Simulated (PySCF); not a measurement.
PySCF input (TPSSh/def2-TZVPD):

```python
from pyscf import gto, scf, dft

mol = gto.M(
    atom='''
    Cl   -0.00000000   -0.00000000   -0.95498874
    Cl    0.00000000    0.00000000    0.95498874
    ''',
    basis='def2-tzvpd',
    charge=1,
    spin=1,
    symmetry='D2h',
    verbose=4,
)

mf = dft.UKS(mol, xc='tpssh').density_fit(auxbasis='def2-universal-jkfit')
mf.grids.level = 3
mf.conv_tol = 1e-9
mf.max_cycle = 100
mf.max_memory = 1500
mf.kernel()
if not mf.converged:
    mf = mf.newton()
    mf.kernel(mf.make_rdm1())
mf.analyze()
```

Output:

```
PySCF version 2.14.0

[INPUT] verbose = 4
[INPUT] num. atoms = 2
[INPUT] num. electrons = 33
[INPUT] charge = 1
[INPUT] spin (= nelec alpha-beta = 2S) = 1
[INPUT] symmetry D2h subgroup None
[INPUT] Mole.unit = angstrom
[INPUT] Symbol           X                Y                Z      unit          X                Y                Z       unit  Magmom
[INPUT]  1 Cl     0.000000000000   0.000000000000  -0.954988740000 AA    0.000000000000   0.000000000000  -1.804667170643 Bohr   0.0
[INPUT]  2 Cl     0.000000000000   0.000000000000   0.954988740000 AA    0.000000000000   0.000000000000   1.804667170643 Bohr   0.0

nuclear repulsion = 80.0701660398006
point group symmetry = Dooh, use subgroup D2h
symmetry origin: [0. 0. 0.]
symmetry axis x: [1. 0. 0.]
symmetry axis y: [0. 1. 0.]
symmetry axis z: [0. 0. 1.]
num. orbitals of irrep Ag = 20
num. orbitals of irrep B1g = 4
num. orbitals of irrep B2g = 11
num. orbitals of irrep B3g = 11
num. orbitals of irrep Au = 4
num. orbitals of irrep B1u = 20
num. orbitals of irrep B2u = 11
num. orbitals of irrep B3u = 11
number of shells = 32
number of NR pGTOs = 144
number of NR cGTOs = 92
basis = def2-tzvpd
ecp = {}

******** <class 'pyscf.df.df_jk.DFSymAdaptedUKS'> ********
method = DFSymAdaptedUKS
initial guess = minao
damping factor = 0
level_shift factor = 0
DIIS = <class 'pyscf.scf.diis.CDIIS'>
diis_start_cycle = 1
diis_space = 8
diis_damp = 0
SCF conv_tol = 1e-09
SCF conv_tol_grad = None
SCF max_cycles = 100
direct_scf = False
number electrons alpha = 17  beta = 16
XC library pyscf.dft.libxc version 7.1.2
    S. Lehtola, C. Steigemann, M. J. T. Oliveira, and M. A. L. Marques,  SoftwareX 7, 1–5 (2018)
XC functionals = tpssh
    V. N. Staroverov, G. E. Scuseria, J. Tao, and J. P. Perdew,  J. Chem. Phys. 119, 12129 (2003)
radial grids:
    Treutler-Ahlrichs [JCP 102, 346 (1995); DOI:10.1063/1.469408] (M4) radial grids

becke partition: Becke, JCP 88, 2547 (1988); DOI:10.1063/1.454033
pruning grids: <function nwchem_prune>
grids dens level: 3
symmetrized grids: D2h
atomic radii adjust function: <function treutler_atomic_radii_adjust>
small_rho_cutoff = 0
[...]
beta  HOMO (B2g) = -0.582132340772899  LUMO (B3g) = -0.535432038261369
  HOMO = -0.582132340773  LUMO = -0.535432038261  gap/eV = 1.27078
Extra cycle  E= -920.010110495832  delta_E= -6.48e-12  |g|= 1.49e-06  |ddm|= 4.31e-06
converged SCF energy = -920.010110495832  <S^2> = 0.75411827  2S+1 = 2.004114
**** SCF Summaries ****
Total Energy =                        -920.010110495832009
Nuclear Repulsion Energy =              80.070166039800640
One-electron Energy =                -1418.492457461229833
Two-electron Energy =                  418.412180925597227
Two-electron Coulomb Energy =          474.590227511651960
DFT Exchange-Correlation Energy =      -56.178046586054727
HOMO-LUMO gap [eV] =                     1.270779958892019
Wave-function symmetry = B3g
alpha occupancy for each irrep:     Ag  B1g  B2g  B3g   Au  B1u  B2u  B3u
                                     5    0    2    2    0    4    2    2
beta  occupancy for each irrep:     Ag  B1g  B2g  B3g   Au  B1u  B2u  B3u
                                     5    0    2    1    0    4    2    2
**** MO energy ****
alpha MO #1 (B1u #1), energy= -101.780097492247 occ= 1
alpha MO #2 (Ag #1), energy= -101.780089221604 occ= 1
alpha MO #3 (Ag #2), energy= -9.77394228989774 occ= 1
alpha MO #4 (B1u #2), energy= -9.77389649435013 occ= 1
alpha MO #5 (Ag #3), energy= -7.52345077588996 occ= 1
alpha MO #6 (B1u #3), energy= -7.52319668591449 occ= 1
alpha MO #7 (B2u #1), energy= -7.521106425875 occ= 1
alpha MO #8 (B3g #1), energy= -7.52109621760034 occ= 1
alpha MO #9 (B3u #1), energy= -7.50710641919642 occ= 1
alpha MO #10 (B2g #1), energy= -7.5070953010794 occ= 1
alpha MO #11 (Ag #4), energy= -1.26027072594679 occ= 1
alpha MO #12 (B1u #4), energy= -1.06976733138734 occ= 1
alpha MO #13 (Ag #5), energy= -0.781975835910377 occ= 1
alpha MO #14 (B2u #2), energy= -0.73969804038474 occ= 1
alpha MO #15 (B3u #2), energy= -0.708405896294281 occ= 1
alpha MO #16 (B3g #2), energy= -0.625417817776807 occ= 1
alpha MO #17 (B2g #2), energy= -0.590068129845092 occ= 1
alpha MO #18 (B1u #5), energy= -0.412924017272342 occ= 0
alpha MO #19 (Ag #6), energy= -0.18330210868206 occ= 0
alpha MO #20 (B2u #3), energy= -0.129051031633429 occ= 0
alpha MO #21 (B3u #3), energy= -0.119556229372026 occ= 0
alpha MO #22 (Ag #7), energy= -0.117589080723449 occ= 0
alpha MO #23 (B1g #1), energy= -0.117179467492819 occ= 0
alpha MO #24 (B1u #6), energy= -0.115901112626151 occ= 0
alpha MO #25 (Ag #8), energy= -0.106184354267018 occ= 0
alpha MO #26 (B2u #4), energy= -0.1025227769445 occ= 0
alpha MO #27 (B3u #4), energy= -0.0884514029292482 occ= 0
alpha MO #28 (B3g #3), energy= -0.0686555980715422 occ= 0
alpha MO #29 (B2g #3), energy= -0.0644772895929542 occ= 0
alpha MO #30 (B1u #7), energy= -0.000690019946303855 occ= 0
alpha MO #31 (Au #1), energy= -0.000199906412989614 occ= 0
alpha MO #32 (B1u #8), energy= 0.0209418495412975 occ= 0
alpha MO #33 (Ag #9), energy= 0.0256033846272956 occ= 0
alpha MO #34 (B1u #9), energy= 0.0796882777585068 occ= 0
alpha MO #35 (B3g #4), energy= 0.0940171896988335 occ= 0
alpha MO #36 (B2g #4), energy= 0.102742030544457 occ= 0
alpha MO #37 (B2u #5), energy= 0.19096401309293 occ= 0
alpha MO #38 (B3u #5), energy= 0.202946026391979 occ= 0
alpha MO #39 (B2u #6), energy= 0.228990364883133 occ= 0
alpha MO #40 (Ag #10), energy= 0.233141879641388 occ= 0
alpha MO #41 (B3u #6), energy= 0.241985773685427 occ= 0
alpha MO #42 (B1g #2), energy= 0.246975859925419 occ= 0
alpha MO #43 (Ag #11), energy= 0.249752401963171 occ= 0
alpha MO #44 (B1u #10), energy= 0.308165098579988 occ= 0
alpha MO #45 (Au #2), energy= 0.308331789097314 occ= 0
alpha MO #46 (B3g #5), energy= 0.348326149344979 occ= 0
alpha MO #47 (Ag #12), energy= 0.358301023099962 occ= 0
alpha MO #48 (B2g #5), energy= 0.366506430238262 occ= 0
alpha MO #49 (B3g #6), energy= 0.387764563286577 occ= 0
alpha MO #50 (B2g #6), energy= 0.402985495364222 occ= 0
alpha MO #51 (B1u #11), energy= 0.451773965652983 occ= 0
alpha MO #52 (B1u #12), energy= 0.479786027389782 occ= 0
alpha MO #53 (Ag #13), energy= 0.576021472961678 occ= 0
alpha MO #54 (B1u #13), energy= 1.03500166252122 occ= 0
alpha MO #55 (B1g #3), energy= 1.46102990641792 occ= 0
alpha MO #56 (Ag #14), energy= 1.46115463851162 occ= 0
alpha MO #57 (B2u #7), energy= 1.48732731890586 occ= 0
alpha MO #58 (B3u #7), energy= 1.50999257951063 occ= 0
alpha MO #59 (Ag #15), energy= 1.52586975388861 occ= 0
alpha MO #60 (B2u #8), energy= 1.57780551371805 occ= 0
alpha MO #61 (B3g #7), energy= 1.5853397784774 occ= 0
alpha MO #62 (B1u #14), energy= 1.58877621376039 occ= 0
alpha MO #63 (Au #3), energy= 1.59009195158917 occ= 0
alpha MO #64 (B3u #8), energy= 1.59535474990155 occ= 0
alpha MO #65 (B2g #7), energy= 1.60309578069604 occ= 0
alpha MO #66 (B1g #4), energy= 1.6071512197217 occ= 0
alpha MO #67 (Ag #16), energy= 1.60874399394312 occ= 0
alpha MO #68 (B1u #15), energy= 1.62756443879611 occ= 0
alpha MO #69 (B2u #9), energy= 1.69982432200764 occ= 0
alpha MO #70 (B3u #9), energy= 1.69987336733147 occ= 0
alpha MO #71 (B3g #8), energy= 1.75663810796148 occ= 0
alpha MO #72 (B2g #8), energy= 1.75664556024026 occ= 0
alpha MO #73 (B2u #10), energy= 1.93332216557216 occ= 0
alpha MO #74 (B1u #16), energy= 1.93445681866605 occ= 0
alpha MO #75 (Au #4), energy= 1.93502166717627 occ= 0
alpha MO #76 (B3u #10), energy= 1.95789866388521 occ= 0
alpha MO #77 (Ag #17), energy= 1.98552878642287 occ= 0
alpha MO #78 (B3g #9), energy= 2.02675259902335 occ= 0
alpha MO #79 (B2g #9), energy= 2.0513322564518 occ= 0
alpha MO #80 (B1u #17), energy= 2.08811217693006 occ= 0
alpha MO #81 (Ag #18), energy= 2.18222044031578 occ= 0
alpha MO #82 (B3g #10), energy= 2.53140677094643 occ= 0
alpha MO #83 (B2g #10), energy= 2.55525825448676 occ= 0
alpha MO #84 (B1u #18), energy= 3.5725643681392 occ= 0
alpha MO #85 (B2u #11), energy= 10.3142035962634 occ= 0
alpha MO #86 (B3u #11), energy= 10.3356176523366 occ= 0
alpha MO #87 (B3g #11), energy= 10.44982274188 occ= 0
alpha MO #88 (B2g #11), energy= 10.4715325788717 occ= 0
alpha MO #89 (Ag #19), energy= 10.5554957176109 occ= 0
alpha MO #90 (B1u #19), energy= 10.8589713309727 occ= 0
alpha MO #91 (Ag #20), energy= 24.3175049493501 occ= 0
alpha MO #92 (B1u #20), energy= 24.9857646898164 occ= 0
beta  MO #1 (B1u #1), energy= -101.775896229822 occ= 1
beta  MO #2 (Ag #1), energy= -101.775888163714 occ= 1
beta  MO #3 (Ag #2), energy= -9.7705825095466 occ= 1
beta  MO #4 (B1u #2), energy= -9.77052739489111 occ= 1
beta  MO #5 (Ag #3), energy= -7.52145599887153 occ= 1
beta  MO #6 (B1u #3), energy= -7.52119839786872 occ= 1
beta  MO #7 (B2u #1), energy= -7.50901063632288 occ= 1
beta  MO #8 (B3g #1), energy= -7.50899700563157 occ= 1
beta  MO #9 (B3u #1), energy= -7.50505878972203 occ= 1
beta  MO #10 (B2g #1), energy= -7.50504674108189 occ= 1
```
